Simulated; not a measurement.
Problem. MgTe (zinc blende, space group No. 216) is relaxed with PBE in a plane-wave PAW code. What lattice parameters of the conventional cell result?

Solution. a = 6.509 Å.

Problem. Is it a metal or does it have a gap at this level?

Solution. A gap of 2.33 eV, direct.

Measured, for comparison: gap (eV) 3.67 [0 K or low temperature; 2 K; as given in arXiv:1206.3780] against 2.33. The calculation is for a static lattice.

Space group F-43m (zinc blende). The cell was relaxed with PBE under the symmetry of its start. Spin–orbit coupling is left out.

Potentials: the later of the program's two PAW sets.
